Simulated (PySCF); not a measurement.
# LiC (quartet) at other levels of theory, part 2 of 2

PySCF 2.14.0; each run moves one setting of the base script, with the edits that it forces.

## 5. Pw91 (UKS)

Edit 3 changes functional: none (Hartree–Fock) → pw91; SCF type: UHF → UKS; step after the SCF: tda → analyze.

The input, input.py:

```python
from pyscf import gto, dft

mol = gto.M(
    atom='Li 0 0 0; C 0 0 2.095',
    basis='pcseg-1',
    charge=0,
    spin=3,
    symmetry=True,
    verbose=4,
)
mf = dft.UKS(mol, xc='pw91')
mf.kernel()
mf.analyze()
print('orbital energies (hartree):', [e[max(0, n-3):n+3].round(4) for e, n in zip(mf.mo_energy, mol.nelec)])
```

The run is started by

```sh
OMP_NUM_THREADS=1 python input.py
```

Log:

```text
[lines on the frontier levels of each cycle are left out]
PySCF version 2.14.0

[INPUT] verbose = 4
[INPUT] num. atoms = 2
[INPUT] num. electrons = 9
[INPUT] charge = 0
[INPUT] spin (= nelec alpha-beta = 2S) = 3
[INPUT] symmetry True subgroup None
[INPUT] Mole.unit = angstrom
[INPUT] Symbol           X                Y                Z      unit          X                Y                Z       unit  Magmom
[INPUT]  1 Li     0.000000000000   0.000000000000   0.000000000000 AA    0.000000000000   0.000000000000   0.000000000000 Bohr   0.0
[INPUT]  2 C      0.000000000000   0.000000000000   2.095000000000 AA    0.000000000000   0.000000000000   3.958976230964 Bohr   0.0

nuclear repulsion = 4.54662997449165
point group symmetry = Coov
symmetry origin: [0.         0.         2.63931749]
symmetry axis x: [1. 0. 0.]
symmetry axis y: [0. 1. 0.]
symmetry axis z: [0. 0. 1.]
num. orbitals of irrep A1 = 11
num. orbitals of irrep E1x = 5
num. orbitals of irrep E1y = 5
num. orbitals of irrep E2x = 1
num. orbitals of irrep E2y = 1
number of shells = 5
number of NR pGTOs = 42
number of NR cGTOs = 23
basis = pcseg-1
ecp = {}

******** <class 'pyscf.dft.uks_symm.SymAdaptedUKS'> ********
method = SymAdaptedUKS
initial guess = minao
damping factor = 0
level_shift factor = 0
DIIS = <class 'pyscf.scf.diis.CDIIS'>
diis_start_cycle = 1
diis_space = 8
diis_damp = 0
SCF conv_tol = 1e-09
SCF conv_tol_grad = None
SCF max_cycles = 50
direct_scf = True
direct_scf_tol = 1e-13
number electrons alpha = 6  beta = 3
XC library pyscf.dft.libxc version 7.0.0
    S. Lehtola, C. Steigemann, M. J.T. Oliveira, and M. A.L. Marques.,  SoftwareX 7, 1–5 (2018)
XC functionals = pw91
    J. P. Perdew. In P. Ziesche and H. Eschrig, editors, Proceedings of the 75. WE-Heraeus-Seminar and 21st Annual International Symposium on Electronic Structure of Solids, 11. Berlin, 1991. Akademie Verlag.
    J. P. Perdew, J. A. Chevary, S. H. Vosko, K. A. Jackson, M. R. Pederson, D. J. Singh, and C. Fiolhais.,  Phys. Rev. B 46, 6671 (1992)
    J. P. Perdew, J. A. Chevary, S. H. Vosko, K. A. Jackson, M. R. Pederson, D. J. Singh, and C. Fiolhais.,  Phys. Rev. B 48, 4978 (1993)
    J. P. Perdew. In P. Ziesche and H. Eschrig, editors, Proceedings of the 75. WE-Heraeus-Seminar and 21st Annual International Symposium on Electronic Structure of Solids, 11. Berlin, 1991. Akademie Verlag.
    J. P. Perdew, J. A. Chevary, S. H. Vosko, K. A. Jackson, M. R. Pederson, D. J. Singh, and C. Fiolhais.,  Phys. Rev. B 46, 6671 (1992)
    J. P. Perdew, J. A. Chevary, S. H. Vosko, K. A. Jackson, M. R. Pederson, D. J. Singh, and C. Fiolhais.,  Phys. Rev. B 48, 4978 (1993)
radial grids:
    Treutler-Ahlrichs [JCP 102, 346 (1995); DOI:10.1063/1.469408] (M4) radial grids

becke partition: Becke, JCP 88, 2547 (1988); DOI:10.1063/1.454033
pruning grids: <function nwchem_prune>
grids dens level: 3
symmetrized grids: True
atomic radii adjust function: <function treutler_atomic_radii_adjust>
small_rho_cutoff = 0
Freeze 0 electrons in irreps []
    9 free electrons in irreps A1 E1x E1y E2x E2y
Set gradient conv threshold to 3.16228e-05
tot grids = 27840
init E= -45.2653776522777

cycle= 1 E= -45.3716896626546  delta_E= -0.106  |g|= 0.0756  |ddm|= 0.949
cycle= 2 E= -45.3433031611581  delta_E= 0.0284  |g|= 0.186  |ddm|= 0.422
cycle= 3 E= -45.3789642540621  delta_E= -0.0357  |g|= 0.00764  |ddm|= 0.295
cycle= 4 E= -45.379042476658  delta_E= -7.82e-05  |g|= 0.00256  |ddm|= 0.0135
cycle= 5 E= -45.3790469580188  delta_E= -4.48e-06  |g|= 0.000507  |ddm|= 0.00343
cycle= 6 E= -45.379047439028  delta_E= -4.81e-07  |g|= 0.000216  |ddm|= 0.00123
cycle= 7 E= -45.3790474775616  delta_E= -3.85e-08  |g|= 7.29e-06  |ddm|= 0.000348
cycle= 8 E= -45.3790474776288  delta_E= -6.72e-11  |g|= 1.23e-06  |ddm|= 1.92e-05
Extra cycle  E= -45.3790474776247  delta_E= 4.16e-12  |g|= 2.42e-06  |ddm|= 5.4e-06
converged SCF energy = -45.3790474776247  <S^2> = 3.7518163  2S+1 = 4.0009081
**** SCF Summaries ****
Total Energy =                         -45.379047477624653
Nuclear Repulsion Energy =               4.546629974491648
One-electron Energy =                  -69.933875655221499
Two-electron Energy =                   20.008198203105202
Two-electron Coulomb Energy =           27.149169646639365
DFT Exchange-Correlation Energy =       -7.140971443534162
TODO: total wave-function symmetry for Coov
alpha occupancy for each irrep:     A1  E1x  E1y  E2x  E2y
                                     4    1    1    0    0
beta  occupancy for each irrep:     A1  E1x  E1y  E2x  E2y
                                     3    0    0    0    0
**** MO energy ****
alpha MO #1 (A1 #1), energy= -9.89308860645723 occ= 1
alpha MO #2 (A1 #2), energy= -1.91541049110779 occ= 1
alpha MO #3 (A1 #3), energy= -0.446382482191551 occ= 1
alpha MO #4 (A1 #4), energy= -0.160546956234378 occ= 1
alpha MO #5 (E1x #1), energy= -0.139439548715146 occ= 1
alpha MO #6 (E1y #1), energy= -0.139439548715146 occ= 1
alpha MO #7 (A1 #5), energy= -0.0833746340081405 occ= 0
alpha MO #8 (E1x #2), energy= -0.0102360351928057 occ= 0
alpha MO #9 (E1y #2), energy= -0.0102360351928057 occ= 0
alpha MO #10 (A1 #6), energy= 0.0369806266410635 occ= 0
alpha MO #11 (A1 #7), energy= 0.0870192777831833 occ= 0
alpha MO #12 (E1x #3), energy= 0.23833119246271 occ= 0
alpha MO #13 (E1y #3), energy= 0.23833119246271 occ= 0
alpha MO #14 (A1 #8), energy= 0.318750915740964 occ= 0
alpha MO #15 (E1x #4), energy= 0.464562501056582 occ= 0
alpha MO #16 (E1y #4), energy= 0.464562501056582 occ= 0
alpha MO #17 (A1 #9), energy= 0.48014441367915 occ= 0
alpha MO #18 (A1 #10), energy= 0.755003062145306 occ= 0
alpha MO #19 (E2x #1), energy= 1.658109503817 occ= 0
alpha MO #20 (E2y #1), energy= 1.658109503817 occ= 0
alpha MO #21 (E1x #5), energy= 1.65942236036903 occ= 0
alpha MO #22 (E1y #5), energy= 1.65942236036903 occ= 0
alpha MO #23 (A1 #11), energy= 1.74510189402858 occ= 0
beta  MO #1 (A1 #1), energy= -9.85784866802634 occ= 1
beta  MO #2 (A1 #2), energy= -1.91070784096686 occ= 1
beta  MO #3 (A1 #3), energy= -0.329970711653025 occ= 1
beta  MO #4 (A1 #4), energy= -0.065316524089347 occ= 0
beta  MO #5 (E1x #1), energy= -0.0454148267135009 occ= 0
beta  MO #6 (E1y #1), energy= -0.0454148267135009 occ= 0
beta  MO #7 (A1 #5), energy= -0.0314699398918834 occ= 0
beta  MO #8 (E1x #2), energy= 0.0435421928613884 occ= 0
beta  MO #9 (E1y #2), energy= 0.0435421928613884 occ= 0
beta  MO #10 (A1 #6), energy= 0.0784428782513247 occ= 0
beta  MO #11 (A1 #7), energy= 0.123420579589505 occ= 0
beta  MO #12 (E1x #3), energy= 0.25957585315127 occ= 0
beta  MO #13 (E1y #3), energy= 0.25957585315127 occ= 0
beta  MO #14 (A1 #8), energy= 0.36610227576616 occ= 0
beta  MO #15 (E1x #4), energy= 0.553816405595903 occ= 0
beta  MO #16 (E1y #4), energy= 0.553816405595903 occ= 0
beta  MO #17 (A1 #9), energy= 0.56967894455533 occ= 0
beta  MO #18 (A1 #10), energy= 0.840340338282338 occ= 0
beta  MO #19 (E1x #5), energy= 1.79230779688836 occ= 0
beta  MO #20 (E1y #5), energy= 1.79230779688836 occ= 0
beta  MO #21 (E2x #1), energy= 1.7938394471501 occ= 0
beta  MO #22 (E2y #1), energy= 1.7938394471501 occ= 0
beta  MO #23 (A1 #11), energy= 1.87366953564363 occ= 0
 ** Mulliken pop alpha/beta on meta-lowdin orthogonal AOs **
 ** Mulliken pop       alpha | beta **
pop of  0 Li 1s        0.99956 | 0.99946
pop of  0 Li 2s        0.14150 | 0.07051
pop of  0 Li 3s        0.00456 | 0.00015
pop of  0 Li 2px       0.05171 | 0.00000
pop of  0 Li 2py       0.05171 | 0.00000
pop of  0 Li 2pz       0.00433 | 0.00487
pop of  0 Li 3px       0.00214 | 0.00000
pop of  0 Li 3py       0.00214 | 0.00000
pop of  0 Li 3pz       0.00895 | 0.00159
pop of  1 C 1s        0.99994 | 0.99996
pop of  1 C 2s        0.95847 | 0.90443
pop of  1 C 3s        0.00147 | 0.00377
pop of  1 C 2px       0.92621 | 0.00000
pop of  1 C 2py       0.92621 | 0.00000
pop of  1 C 2pz       0.87039 | 0.01502
pop of  1 C 3px       0.01987 | 0.00000
pop of  1 C 3py       0.01987 | 0.00000
pop of  1 C 3pz       0.01065 | 0.00014
pop of  1 C 3dxy      0.00000 | 0.00000
pop of  1 C 3dyz      0.00006 | 0.00000
pop of  1 C 3dz^2     0.00018 | 0.00011
pop of  1 C 3dxz      0.00006 | 0.00000
pop of  1 C 3dx2-y2    0.00000 | 0.00000
In total             6.00000 | 3.00000
 ** Mulliken atomic charges   ( Nelec_alpha | Nelec_beta ) **
charge of  0Li =      0.65683  (     1.26660      1.07657 )
charge of  1C =     -0.65683  (     4.73340      1.92343 )
Dipole moment(X, Y, Z, Debye):  0.00000,  0.00000, -6.33022
orbital energies (hartree): [array([-0.1605, -0.1394, -0.1394, -0.0834, -0.0102, -0.0102]), array([-9.8578, -1.9107, -0.33  , -0.0653, -0.0454, -0.0454])]
```

Wall time 0.85 s (1 thread of Intel Xeon 6975P-C, shared host).

Outcome: E(SCF) = -45.379047 Eh, 8 cycles, ⟨S²⟩ = 3.752, μ = 6.33 D.

## 6. CISD

Edit 4 changes step after the SCF: tda → cisd; frozen orbitals: none → 1.

The input, input.py:

```python
from pyscf import gto, scf, ci

mol = gto.M(
    atom='Li 0 0 0; C 0 0 2.095',
    basis='pcseg-1',
    charge=0,
    spin=3,
    symmetry=True,
    verbose=4,
)
mf = scf.UHF(mol)
mf.kernel()
ci.CISD(mf, frozen=1).kernel()
mf.dip_moment()
print('orbital energies (hartree):', [e[max(0, n-3):n+3].round(4) for e, n in zip(mf.mo_energy, mol.nelec)])
```

The run is started by

```sh
OMP_NUM_THREADS=1 python input.py
```

Log:

```text
[lines on the frontier levels of each cycle are left out]
PySCF version 2.14.0

[INPUT] verbose = 4
[INPUT] num. atoms = 2
[INPUT] num. electrons = 9
[INPUT] charge = 0
[INPUT] spin (= nelec alpha-beta = 2S) = 3
[INPUT] symmetry True subgroup None
[INPUT] Mole.unit = angstrom
[INPUT] Symbol           X                Y                Z      unit          X                Y                Z       unit  Magmom
[INPUT]  1 Li     0.000000000000   0.000000000000   0.000000000000 AA    0.000000000000   0.000000000000   0.000000000000 Bohr   0.0
[INPUT]  2 C      0.000000000000   0.000000000000   2.095000000000 AA    0.000000000000   0.000000000000   3.958976230964 Bohr   0.0

nuclear repulsion = 4.54662997449165
point group symmetry = Coov
symmetry origin: [0.         0.         2.63931749]
symmetry axis x: [1. 0. 0.]
symmetry axis y: [0. 1. 0.]
symmetry axis z: [0. 0. 1.]
num. orbitals of irrep A1 = 11
num. orbitals of irrep E1x = 5
num. orbitals of irrep E1y = 5
num. orbitals of irrep E2x = 1
num. orbitals of irrep E2y = 1
number of shells = 5
number of NR pGTOs = 42
number of NR cGTOs = 23
basis = pcseg-1
ecp = {}

******** <class 'pyscf.scf.uhf_symm.SymAdaptedUHF'> ********
method = SymAdaptedUHF
initial guess = minao
damping factor = 0
level_shift factor = 0
DIIS = <class 'pyscf.scf.diis.CDIIS'>
diis_start_cycle = 1
diis_space = 8
diis_damp = 0
SCF conv_tol = 1e-09
SCF conv_tol_grad = None
SCF max_cycles = 50
direct_scf = True
direct_scf_tol = 1e-13
number electrons alpha = 6  beta = 3
Freeze 0 electrons in irreps []
    9 free electrons in irreps A1 E1x E1y E2x E2y
Set gradient conv threshold to 3.16228e-05
init E= -44.7248305102794

cycle= 1 E= -45.1163358466612  delta_E= -0.392  |g|= 0.148  |ddm|= 0.93
cycle= 2 E= -45.1512322312058  delta_E= -0.0349  |g|= 0.076  |ddm|= 0.309
cycle= 3 E= -45.1573797773008  delta_E= -0.00615  |g|= 0.0343  |ddm|= 0.0933
cycle= 4 E= -45.1612328964519  delta_E= -0.00385  |g|= 0.0128  |ddm|= 0.108
cycle= 5 E= -45.1618734423319  delta_E= -0.000641  |g|= 0.00443  |ddm|= 0.0539
cycle= 6 E= -45.1619322395851  delta_E= -5.88e-05  |g|= 0.000951  |ddm|= 0.0191
cycle= 7 E= -45.1619348857327  delta_E= -2.65e-06  |g|= 0.000369  |ddm|= 0.00249
cycle= 8 E= -45.1619352945667  delta_E= -4.09e-07  |g|= 0.000164  |ddm|= 0.000945
cycle= 9 E= -45.1619353935363  delta_E= -9.9e-08  |g|= 3.6e-05  |ddm|= 0.000698
cycle= 10 E= -45.16193539781  delta_E= -4.27e-09  |g|= 7.5e-06  |ddm|= 0.000142
cycle= 11 E= -45.161935397942  delta_E= -1.32e-10  |g|= 2.69e-06  |ddm|= 2.19e-05
Extra cycle  E= -45.1619353979596  delta_E= -1.76e-11  |g|= 1.64e-06  |ddm|= 5.32e-06
converged SCF energy = -45.1619353979596  <S^2> = 3.7538069  2S+1 = 4.001903

******** <class 'pyscf.ci.ucisd.UCISD'> ********
CISD nocc = (np.int64(5), np.int64(2)), nmo = (22, 22)
frozen orbitals 1
max_cycle = 50
direct = 0
conv_tol = 1e-09
max_cycle = 50
max_space = 12
lindep = 0
nroots = 1
Init t2, MP2 energy = -0.0691997906790781
UCISD converged
E(UCISD) = -45.24500289480967  E_corr = -0.08306749685008524
Dipole moment(X, Y, Z, Debye):  0.00000,  0.00000, -7.47941
orbital energies (hartree): [array([-0.3239, -0.301 , -0.301 , -0.008 ,  0.0745,  0.0745]), array([-1.11176e+01, -2.48730e+00, -4.44500e-01, -6.50000e-03,
        6.41000e-02,  6.41000e-02])]
```

Run time: 0.48 s. Hardware: 1 thread of Intel Xeon 6975P-C, shared host.

This run: E(SCF) = -45.161935 Eh (no change), 11 cycles, E(CISD) − E(SCF) = -0.08307 Eh, ⟨S²⟩ = 3.754, μ = 7.48 D (of the SCF density).

## 7. Comparison

This closing draws on all 2 parts.

| run | E(SCF) (hartree) | from base (eV) | cycles | gap, α spin (eV) | SCF dipole (D) | after the SCF |
| --- | --- | --- | --- | --- | --- | --- |
| base | -45.161935 | 0 | 11 | 7.97 | 7.48 | lowest root found 3.61 eV |
| SCF alone | -45.161935 | 0.0000 | 11 | 7.97 | 7.48 | n/a |
| hcth407 (UKS) | -45.416275 | not comparable | 10 | 1.96 | 6.77 | n/a |
| pw91 (UKS) | -45.379047 | not comparable | 8 | 1.52 | 6.33 | n/a |
| CISD | -45.161935 | 0.0000 | 11 | 7.97 | 7.48 | CISD correlation -2.260 eV, core frozen |

Wall time on 1 thread of Intel Xeon 6975P-C, shared host, start-up included: base 0.53 s; SCF alone 0.39 s; hcth407 (UKS) 0.9 s; pw91 (UKS) 0.85 s; CISD 0.48 s.

In words: A lower total energy from another functional means nothing by itself.
